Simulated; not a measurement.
# AlBH (quartet): correlated methods under varied settings at distance B1–Al2 = 2.321 Å

What do other methods and options give for AlBH (quartet) at this geometry, and how long do they take?

Method: the settings change from run to run; program: unnamed code, Gaussian basis.

26 further runs of the same task are left out: 22 that didn't finish, 4 set aside as unsound or not needed.

**1. The system**

The geometry derives from a PBE0/def2-TZVP stationary point (not a proven minimum). One bond is set to the value named and the two fragments are kept rigid.

3 atoms, charge 0, spin multiplicity 4.

Atoms are counted from 1 here; the program's logs count them from 0.

Bond lengths: B1–Al2 2.321 Å, B1–H3 1.185 Å. Angles: Al2–B1–H3 180.0°.

**2. MRCISD+Q(3,5)/6-31G**

Input file in.yaml:

```yaml
crystal:
  periodic: [false, false, false]
  atoms:
    - {symbol: B, position_ang: [0.000000, 0.000000, 0.378633]}
    - {symbol: Al, position_ang: [0.000000, 0.000000, -1.942367]}
    - {symbol: H, position_ang: [0.000000, 0.000000, 1.563733]}
basis:
  gaussian: {orbitals: 6-31G}
magnetization: {spin_polarized: false, initial_magnetization: 3}
correlation: {method: fic_mrcisd_q, electrons: outside_noble_gas, active_space: {window: {electrons: 3, orbitals: 5}}}
```

Command:

```sh
$ dft run in.yaml --threads 1 --pin off --events-out ev --progress --plain --max-ram 2393MiB
```

Standard output, shortened:

```text
Functional definition: HF
  name "HF"
  cite "Fock, Z. Phys. 61, 126 (1930) doi:10.1007/BF01340294"
  parent pbe
[...]
296 factors; integrals over basis functions are off by at most 2.5e-4 eV
[...]
mean field -7265.39518838 eV, -266.9983485110 hartree, gradient 1.1e-6 eV, S^2 3.750000; 2 other end points of the search recorded, 0 dependent functions left out
reference -7265.39518838 eV, -266.9983485110 hartree; 11, 8 occupied and 13, 16 virtual orbitals, 296 factors
state -7265.84606533 eV, -267.0149179334 hartree
contracted CI cycle   1: correlation 0.00000000 eV, 0.0000000000 hartree, residual 8.48e0 eV
contracted CI cycle   2: correlation -1.95243656 eV, -0.0717507202 hartree, residual 1.81e0 eV
contracted CI cycle   3: correlation -2.06648897 eV, -0.0759420688 hartree, residual 6.23e-1 eV
contracted CI cycle   4: correlation -2.08217157 eV, -0.0765183938 hartree, residual 2.60e-1 eV
contracted CI cycle   5: correlation -2.08541750 eV, -0.0766376794 hartree, residual 1.21e-1 eV
contracted CI cycle   6: correlation -2.08595592 eV, -0.0766574661 hartree, residual 4.98e-2 eV
contracted CI cycle   7: correlation -2.08603915 eV, -0.0766605246 hartree, residual 1.80e-2 eV
contracted CI cycle   8: correlation -2.08605062 eV, -0.0766609465 hartree, residual 6.01e-3 eV
contracted CI cycle   9: correlation -2.08605189 eV, -0.0766609928 hartree, residual 2.21e-3 eV
contracted CI cycle  10: correlation -2.08605205 eV, -0.0766609988 hartree, residual 7.25e-4 eV
contracted CI cycle  11: correlation -2.08605207 eV, -0.0766609994 hartree, residual 2.41e-4 eV
state -7265.84606533 eV, -267.0149179334 hartree; corrected -7268.12974601 eV, -267.0988416507 hartree
Total energy: -7268.12974601 eV, -267.0988416507 hartree
```

It took 0.66 s on 1 thread of Arm Neoverse V1, shared host.

From the report: 4 determinants; active occupations 1.00, 0.92, 0.92, 0.08, 0.08.

**3. CISD/def2-SVPD**

Input file in.yaml:

```yaml
crystal:
  periodic: [false, false, false]
  atoms:
    - {symbol: B, position_ang: [0.000000, 0.000000, 0.378633]}
    - {symbol: Al, position_ang: [0.000000, 0.000000, -1.942367]}
    - {symbol: H, position_ang: [0.000000, 0.000000, 1.563733]}
basis:
  gaussian: {orbitals: def2-SVPD}
magnetization: {spin_polarized: false, initial_magnetization: 3}
correlation: {active_space: {ras: {orbitals: [2, 3, 41], electrons: 7, max_holes: 2, max_particles: 2}, fixed_orbitals: true}}
```

Launched as before.

Standard output:

```text
Functional definition: HF
  name "HF"
  cite "Fock, Z. Phys. 61, 126 (1930) doi:10.1007/BF01340294"
  parent pbe
  exchange = exact_x
  correlation = 0
492 factors; integrals over basis functions are off by at most 9.0e-4 eV
mean field evaluation 1: about -7262.2889 eV, gradient 8.9e0 eV
mean field evaluation 2: about -7262.2961 eV, gradient 8.9e0 eV
mean field evaluation 4: about -7263.2816 eV, gradient 2.9e0 eV
mean field evaluation 8: about -7263.3710 eV, gradient 1.7e-1 eV
mean field evaluation 16: about -7263.4010 eV, gradient 2.0e-1 eV
mean field evaluation 32: about -7262.4905 eV, gradient 1.9e-1 eV
mean field evaluation 64: about -7263.4013 eV, gradient 1.8e-1 eV
mean field evaluation 96: about -7262.4822 eV, gradient 5.2e-1 eV
mean field -7263.42981433 eV, -266.9261223472 hartree, gradient 3.0e-6 eV, S^2 3.750000; 8 other end points of the search recorded, 0 dependent functions left out
reference -7263.42981433 eV, -266.9261223472 hartree; 11, 8 occupied and 41, 44 virtual orbitals, 492 factors
state -7266.97512520 eV, -267.0564101185 hartree
Total energy: -7266.97512520 eV, -267.0564101185 hartree
```

It took 4.5 s on 1 thread of Arm Neoverse V1, shared host.

From the report: 24,814 determinants.

**4. CCSD/6-31G**

Input file in.yaml:

```yaml
crystal:
  periodic: [false, false, false]
  atoms:
    - {symbol: B, position_ang: [0.000000, 0.000000, 0.378633]}
    - {symbol: Al, position_ang: [0.000000, 0.000000, -1.942367]}
    - {symbol: H, position_ang: [0.000000, 0.000000, 1.563733]}
basis:
  gaussian: {orbitals: 6-31G}
magnetization: {spin_polarized: true, initial_magnetization: 3}
hamiltonian: {xc: {name: PBE0}, pseudopotentials: {relativity: scalar}}
correlation: {method: ccsd, electrons: outside_noble_gas}
output: {forces: true}
```

Launched as before.

Standard output, shortened:

```text
Functional definition: PBE0
  name "PBE0"
  cite "Adamo & Barone, J. Chem. Phys. 110, 6158 (1999) doi:10.1063/1.478522"
  cite "Perdew, Burke & Ernzerhof, Phys. Rev. Lett. 77, 3865 (1996) doi:10.1103/PhysRevLett.77.3865"
  parent pbe
[...]
296 factors; integrals over basis functions are off by at most 2.5e-4 eV
[...]
mean field -7290.72370917 eV, -267.9291544819 hartree, gradient 3.7e-6 eV, S^2 3.761333; 4 other end points of the search recorded, 0 dependent functions left out
6 core orbitals not correlated: weight in the atoms' cores, before any rotation towards them, 1.000 or more for the frozen orbitals, at most 0.000 for the correlated occupied ones
reference -7276.23645108 eV, -267.3967575669 hartree; 5, 2 occupied and 13, 16 virtual orbitals, 296 factors
second order -2.14912386 eV of doubles, -0.10931513 eV of singles
cycle   1  -2.53770160 eV  change   -2.8e-1 eV  update   6.9e-2
[...]
cycle  14  -2.73805097 eV  change    2.4e-7 eV  update   2.6e-7
[...]
Total energy: -7278.97450205 eV, -267.4973790842 hartree
Relativity: scalar
Atom 0 at     0.000000     0.000000     0.378633 Å, force    -0.000000     0.000000    -2.814947 eV/Å
Atom 1 at     0.000000     0.000000    -1.942367 Å, force     0.000000     0.000000     2.504066 eV/Å
Atom 2 at     0.000000     0.000000     1.563733 Å, force    -0.000000    -0.000000     0.310881 eV/Å
Dipole moment:     0.000000    -0.000000    -0.332457 e Å
```

Run time: 2.6 s. Hardware: 1 thread of Arm Neoverse V1, shared host.

From the report: ⟨S²⟩ of the determinant 3.761 (pure quartet: 3.75); correlation -2.7381 eV; T1 0.017; largest double amplitude 0.14. The orbitals are Kohn-Sham ones, so correlation energy and T1 don't compare with those on Hartree-Fock orbitals.

**5. MRCISD+Q(relaxed)(7,7)/6-31G**

Input file in.yaml:

```yaml
crystal:
  periodic: [false, false, false]
  atoms:
    - {symbol: B, position_ang: [0.000000, 0.000000, 0.378633]}
    - {symbol: Al, position_ang: [0.000000, 0.000000, -1.942367]}
    - {symbol: H, position_ang: [0.000000, 0.000000, 1.563733]}
basis:
  gaussian: {orbitals: 6-31G}
magnetization: {spin_polarized: false, initial_magnetization: 3}
correlation: {method: fic_mrcisd_q_relaxed, electrons: outside_noble_gas, active_space: {window: {electrons: 7, orbitals: 7}}}
accuracy: high
scf: {lower_state_search: off}
```

Same command.

Standard output, shortened:

```text
Functional definition: HF
  name "HF"
  cite "Fock, Z. Phys. 61, 126 (1930) doi:10.1007/BF01340294"
  parent pbe
[...]
517 factors; integrals over basis functions are off by at most 3.0e-9 eV
[...]
mean field -7265.39523066 eV, -266.9983500650 hartree, gradient 2.7e-8 eV, S^2 3.750000; 0 other end points of the search recorded, 0 dependent functions left out
reference -7265.39523066 eV, -266.9983500650 hartree; 11, 8 occupied and 13, 16 virtual orbitals, 517 factors
state -7266.51822533 eV, -267.0396193578 hartree
contracted CI cycle   1: correlation 0.00000000 eV, 0.0000000000 hartree, residual 7.74e0 eV
contracted CI cycle   2: correlation -1.49377515 eV, -0.0548952244 hartree, residual 2.01e0 eV
contracted CI cycle   3: correlation -1.58746413 eV, -0.0583382308 hartree, residual 1.03e0 eV
contracted CI cycle   4: correlation -1.61660750 eV, -0.0594092298 hartree, residual 3.48e-1 eV
[...]
contracted CI cycle  11: correlation -1.62048699 eV, -0.0595517983 hartree, residual 8.58e-4 eV
contracted CI cycle  12: correlation -1.62048701 eV, -0.0595517992 hartree, residual 4.41e-4 eV
contracted CI cycle  13: correlation -1.62048702 eV, -0.0595517994 hartree, residual 2.05e-4 eV
contracted CI cycle  14: correlation -1.62048702 eV, -0.0595517995 hartree, residual 9.87e-5 eV
contracted CI cycle  15: correlation -1.62048702 eV, -0.0595517995 hartree, residual 4.15e-5 eV
contracted CI cycle  16: correlation -1.62048702 eV, -0.0595517995 hartree, residual 1.66e-5 eV
contracted CI cycle  17: correlation -1.62048702 eV, -0.0595517995 hartree, residual 6.06e-6 eV
contracted CI cycle  18: correlation -1.62048702 eV, -0.0595517995 hartree, residual 1.88e-6 eV
state -7266.51822533 eV, -267.0396193578 hartree; corrected -7268.23569414 eV, -267.1027351724 hartree
Total energy: -7268.23569414 eV, -267.1027351724 hartree
Checks for a lower state left out: stability, starts, cluster_reference, orbital_swaps, neighbouring_geometries, increment
```

Run time: 1.3 s. Hardware: 1 thread of Arm Neoverse V1, shared host.

From the report: 112 determinants; active occupations 1.99, 1.93, 1.03, 0.96, 0.96, 0.07, 0.07.

**6. CCSDT on UHF/6-31G**

Input file in.yaml:

```yaml
crystal:
  periodic: [false, false, false]
  atoms:
    - {symbol: B, position_ang: [0.000000, 0.000000, 0.378633]}
    - {symbol: Al, position_ang: [0.000000, 0.000000, -1.942367]}
    - {symbol: H, position_ang: [0.000000, 0.000000, 1.563733]}
basis:
  gaussian: {orbitals: 6-31G}
magnetization: {spin_polarized: true, initial_magnetization: 3}
correlation: {method: ccsdt, electrons: all}
```

The command is unchanged.

Standard output, shortened:

```text
Functional definition: HF
  name "HF"
  cite "Fock, Z. Phys. 61, 126 (1930) doi:10.1007/BF01340294"
  parent pbe
[...]
489 factors; integrals over basis functions are off by at most 2.2e-7 eV
[...]
mean field -7265.53872815 eV, -267.0036235004 hartree, gradient 2.0e-6 eV, S^2 3.787180; 8 other end points of the search recorded, 0 dependent functions left out
determinant -7265.53872815 eV, -267.0036235004 hartree, with singles and doubles -7268.19103895 eV, -267.1010941246 hartree
determinant -7265.48747814 eV, -267.0017400973 hartree, with singles and doubles -7268.19547723 eV, -267.1012572282 hartree
determinant -7264.47612040 eV, -266.9645733858 hartree, with singles and doubles -7266.34491150 eV, -267.0332501922 hartree
determinant -7262.80902472 eV, -266.9033087495 hartree, with singles and doubles -7265.98151754 eV, -267.0198957104 hartree
determinant -7265.53872815 eV, -267.0036235004 hartree, with singles and doubles -7268.19024492 eV, -267.1010649444 hartree
determinant -7265.48747814 eV, -267.0017400973 hartree, with singles and doubles -7268.19318813 eV, -267.1011731056 hartree
reference -7265.48747814 eV, -267.0017400973 hartree; 11, 8 occupied and 13, 16 virtual orbitals, 489 factors
second order -1.99466848 eV of doubles, -0.00000000 eV of singles
cycle   1  -2.38562428 eV  change   -3.9e-1 eV  update   9.2e-2
[...]
cycle  15  -2.83538148 eV  change   -1.9e-7 eV  update   1.9e-6
Total energy: -7268.32285962 eV, -267.1059384449 hartree
```

Run time: 6.5 s. Hardware: 1 thread of Arm Neoverse V1, shared host.

From the report: ⟨S²⟩ of the determinant 3.800 (pure quartet: 3.75); correlation -2.8354 eV; T1 0.028; largest double amplitude 0.15.

**7. CASSCF(9,6)/6-31G***

Input file in.yaml:

```yaml
crystal:
  periodic: [false, false, false]
  atoms:
    - {symbol: B, position_ang: [0.000000, 0.000000, 0.378633]}
    - {symbol: Al, position_ang: [0.000000, 0.000000, -1.942367]}
    - {symbol: H, position_ang: [0.000000, 0.000000, 1.563733]}
basis:
  gaussian: {orbitals: "6-31G*", point_charges: [{charge: -1.00, position_ang: [4.963, -0.995, 0.637]}]}
magnetization: {spin_polarized: false, initial_magnetization: 3}
correlation: {active_space: {window: {electrons: 9, orbitals: 6}}}
```

The command is unchanged.

Standard output:

```text
Functional definition: HF
  name "HF"
  cite "Fock, Z. Phys. 61, 126 (1930) doi:10.1007/BF01340294"
  parent pbe
  exchange = exact_x
  correlation = 0
336 factors; integrals over basis functions are off by at most 9.7e-4 eV
mean field evaluation 1: about -7264.6447 eV, gradient 7.9e0 eV
mean field evaluation 2: about -7264.6593 eV, gradient 7.9e0 eV
mean field evaluation 4: about -7265.4382 eV, gradient 2.9e0 eV
mean field evaluation 8: about -7265.5190 eV, gradient 1.7e-1 eV
mean field evaluation 16: about -7265.5998 eV, gradient 1.5e0 eV
mean field evaluation 32: about -7265.6793 eV, gradient 1.4e-1 eV
mean field evaluation 64: about -7265.6759 eV, gradient 2.8e-1 eV
mean field evaluation 96: about -7265.6836 eV, gradient 4.3e-2 eV
mean field -7265.68416343 eV, -267.0089681485 hartree, gradient 4.2e-6 eV, S^2 3.750000; 5 other end points of the search recorded, 0 dependent functions left out
reference -7265.68416343 eV, -267.0089681485 hartree; 11, 8 occupied and 25, 28 virtual orbitals, 336 factors
state -7265.68500331 eV, -267.0089990135 hartree
Total energy: -7265.68500331 eV, -267.0089990135 hartree
```

It took 3.7 s on 1 thread of Arm Neoverse V1, shared host.

From the report: 20 determinants; active occupations 2.00, 2.00, 2.00, 1.00, 1.00, 1.00.

**8. CASCI(7,6)/def2-SVP**

Input file in.yaml:

```yaml
crystal:
  periodic: [false, false, false]
  atoms:
    - {symbol: B, position_ang: [0.000000, 0.000000, 0.378633]}
    - {symbol: Al, position_ang: [0.000000, 0.000000, -1.942367]}
    - {symbol: H, position_ang: [0.000000, 0.000000, 1.563733]}
basis:
  gaussian: {orbitals: def2-SVP, fitting: {mean_field: def2-universal-jkfit}}
magnetization: {spin_polarized: false, initial_magnetization: 3}
correlation: {active_space: {window: {electrons: 7, orbitals: 6}, fixed_orbitals: true, states: [{multiplicity: 4, weights: [1, 1, 1, 1]}, {multiplicity: 6, weights: [1]}], root: 3}}
accuracy: high
scf: {lower_state_search: light}
```

Same command.

Standard output:

```text
Functional definition: HF
  name "HF"
  cite "Fock, Z. Phys. 61, 126 (1930) doi:10.1007/BF01340294"
  parent pbe
  exchange = exact_x
  correlation = 0
221 factors; integrals over basis functions are off by at most 2.6e-1 eV
mean field evaluation 1: about -7262.3053 eV, gradient 8.8e0 eV
mean field evaluation 2: about -7262.8506 eV, gradient 6.6e0 eV
mean field evaluation 4: about -7263.2990 eV, gradient 2.7e-1 eV
mean field evaluation 8: about -7263.3003 eV, gradient 8.7e-2 eV
mean field evaluation 16: about -7263.3171 eV, gradient 9.1e-6 eV
mean field evaluation 32: about -7261.5687 eV, gradient 7.0e0 eV
mean field -7263.38699548 eV, -266.9245487835 hartree, gradient 1.9e-8 eV, S^2 3.750000; 6 other end points of the search recorded, 0 dependent functions left out
reference -7263.38699548 eV, -266.9245487835 hartree; 11, 8 occupied and 26, 29 virtual orbitals, 221 factors
state -7263.56144583 eV, -266.9309597153 hartree
state -7262.14709494 eV, -266.8789832791 hartree
state -7260.85158713 eV, -266.8313742449 hartree
state -7259.66048375 eV, -266.7876020032 hartree
state -7258.34732493 eV, -266.7393443065 hartree
Total energy: -7259.66048375 eV, -266.7876020032 hartree
```

Run time: 0.51 s. Hardware: 1 thread of Arm Neoverse V1, shared host.

From the report: 28 determinants; active occupations (of the averaged states) 2.00, 1.68, 0.91, 0.88, 0.80, 0.73.

**9. MRCISD+Q(relaxed)(5,5)/STO-3G**

Input file in.yaml:

```yaml
crystal:
  periodic: [false, false, false]
  atoms:
    - {symbol: B, position_ang: [0.000000, 0.000000, 0.378633]}
    - {symbol: Al, position_ang: [0.000000, 0.000000, -1.942367]}
    - {symbol: H, position_ang: [0.000000, 0.000000, 1.563733]}
basis:
  gaussian: {orbitals: STO-3G, point_charges: [{charge: -1.00, position_ang: [3.329, 0.871, 0.043]}]}
magnetization: {spin_polarized: false, initial_magnetization: 3}
correlation: {method: fic_mrcisd_q_relaxed, electrons: valence, active_space: {window: {electrons: 5, orbitals: 5}}}
scf: {lower_state_search: off}
```

The command is unchanged.

Standard output, shortened:

```text
Functional definition: HF
  name "HF"
  cite "Fock, Z. Phys. 61, 126 (1930) doi:10.1007/BF01340294"
  parent pbe
[...]
166 factors; integrals over basis functions are off by at most 1.3e-4 eV
[...]
mean field -7175.06268853 eV, -263.6786903711 hartree, gradient 2.8e-6 eV, S^2 3.750000; 0 other end points of the search recorded, 0 dependent functions left out
reference -7175.06268853 eV, -263.6786903711 hartree; 11, 8 occupied and 4, 7 virtual orbitals, 166 factors
state -7175.60251043 eV, -263.6985284603 hartree
contracted CI cycle   1: correlation -0.00000000 eV, -0.0000000000 hartree, residual 6.68e0 eV
contracted CI cycle   2: correlation -1.48824825 eV, -0.0546921145 hartree, residual 2.02e0 eV
contracted CI cycle   3: correlation -1.66089952 eV, -0.0610369317 hartree, residual 9.37e-1 eV
contracted CI cycle   4: correlation -1.70592067 eV, -0.0626914284 hartree, residual 3.94e-1 eV
contracted CI cycle   5: correlation -1.71536414 eV, -0.0630384695 hartree, residual 2.89e-1 eV
contracted CI cycle   6: correlation -1.72034959 eV, -0.0632216814 hartree, residual 1.52e-1 eV
contracted CI cycle   7: correlation -1.72126912 eV, -0.0632554734 hartree, residual 6.69e-2 eV
contracted CI cycle   8: correlation -1.72144484 eV, -0.0632619311 hartree, residual 3.16e-2 eV
contracted CI cycle   9: correlation -1.72148361 eV, -0.0632633559 hartree, residual 1.31e-2 eV
contracted CI cycle  10: correlation -1.72148985 eV, -0.0632635851 hartree, residual 5.11e-3 eV
contracted CI cycle  11: correlation -1.72149086 eV, -0.0632636223 hartree, residual 1.68e-3 eV
contracted CI cycle  12: correlation -1.72149098 eV, -0.0632636267 hartree, residual 6.28e-4 eV
state -7175.60251043 eV, -263.6985284603 hartree; corrected -7177.51900109 eV, -263.7689581928 hartree
Total energy: -7177.51900109 eV, -263.7689581928 hartree
Checks for a lower state left out: stability, starts, cluster_reference, orbital_swaps, neighbouring_geometries, increment
```

Wall time 0.42 s (1 thread of Arm Neoverse V1, shared host).

From the report: 25 determinants; active occupations 1.93, 1.04, 1.00, 0.96, 0.07.

**10. CCSDT(Q)/B/def2-mTZVP**

Input file in.yaml:

```yaml
crystal:
  periodic: [false, false, false]
  atoms:
    - {symbol: B, position_ang: [0.000000, 0.000000, 0.378633]}
    - {symbol: Al, position_ang: [0.000000, 0.000000, -1.942367]}
    - {symbol: H, position_ang: [0.000000, 0.000000, 1.563733]}
basis:
  gaussian: {orbitals: def2-mTZVP}
magnetization: {spin_polarized: false, initial_magnetization: 3}
hamiltonian: {xc: {name: r2SCAN}}
correlation: {method: ccsdt_q_b, electrons: valence}
```

Same command.

Standard output, shortened:

```text
Functional definition: r2SCAN
  name "r2SCAN"
  cite "Furness, Kaplan, Ning, Perdew & Sun, J. Phys. Chem. Lett. 11, 8208 (2020) doi:10.1021/acs.jpclett.0c02405"
  cite "Furness, Kaplan, Ning, Perdew & Sun, J. Phys. Chem. Lett. 11, 9248 (2020) doi:10.1021/acs.jpclett.0c03077"
  parent r2scan
[...]
684 factors; integrals over basis functions are off by at most 1.8e-7 eV
[...]
mean field -7283.52227962 eV, -267.6645068275 hartree, gradient 9.3e-6 eV, S^2 3.750000; 0 other end points of the search recorded, 0 dependent functions left out
[...]
6 core orbitals not correlated: weight in the atoms' cores, before any rotation towards them, 1.000 or more for the frozen orbitals, at most 0.000 for the correlated occupied ones
reference -7265.91405916 eV, -267.0174166607 hartree; 5, 2 occupied and 33, 36 virtual orbitals, 684 factors
second order -3.01776693 eV of doubles, -0.22372080 eV of singles
cycle   1  -3.40050407 eV  change   -1.6e-1 eV  update   8.5e-2
[...]
cycle  18  -3.83811227 eV  change    8.3e-8 eV  update   2.9e-7
perturbative correction -0.02072356 eV, -0.0007615768 hartree
Total energy: -7269.77289499 eV, -267.1592262617 hartree
```

Wall time 15 s (1 thread of Arm Neoverse V1, shared host).

From the report: correlation -3.8588 eV; T1 0.020; largest double amplitude 0.14. The orbitals are Kohn-Sham ones, so correlation energy and T1 don't compare with those on Hartree-Fock orbitals.

**11. All runs side by side**

Where basis and cores are those of an earlier FCI/6-31G run (-7268.2196 eV), and the state is the same kind, the miss against it is given.

| level | correlated | functions | energy (eV) | from FCI (meV) | time |
| --- | --- | --- | --- | --- | --- |
| MRCISD+Q(3,5)/6-31G | outside noble gas | 24 | -7268.1297 | 89.8 | 0.66 s |
| CISD/def2-SVPD | outside noble gas | 52 | -7266.9751 |  | 4.5 s |
| CCSD/6-31G (on PBE0 orbitals, relativity set) | outside noble gas | 24 | -7278.9745 |  | 2.6 s |
| MRCISD+Q(relaxed)(7,7)/6-31G | outside noble gas | 24 | -7268.2357 | -16.1 | 1.3 s |
| CCSDT on UHF/6-31G | all | 24 | -7268.3229 |  | 6.5 s |
| CASSCF(9,6)/6-31G* (beside a point charge) |  | 36 | -7265.6850 |  | 3.7 s |
| CASCI(7,6)/def2-SVP (excited root 3 of an average) |  | 37 | -7259.6605 |  | 0.51 s |
| MRCISD+Q(relaxed)(5,5)/STO-3G (beside a point charge) | valence | 15 | -7177.5190 |  | 0.42 s |
| CCSDT(Q)/B/def2-mTZVP (on r2SCAN orbitals) | valence | 44 | -7269.7729 |  | 15 s |

**12. Summary of results**

```
quantity                                                          value
    runs                                                              9
quickest  MRCISD+Q(relaxed)(5,5)/STO-3G (beside a point charge), 0.42 s
 slowest               CCSDT(Q)/B/def2-mTZVP (on r2SCAN orbitals), 15 s
```

Total energies in different bases, with other cores or another treatment of relativity can't be set against each other. CCSDT(Q)/B/def2-mTZVP (on r2SCAN orbitals) took 36 times as long as MRCISD+Q(relaxed)(5,5)/STO-3G (beside a point charge); the jobs differ in more than the method. Among the correlated runs with a miss given, it spans -16 to +90 meV.
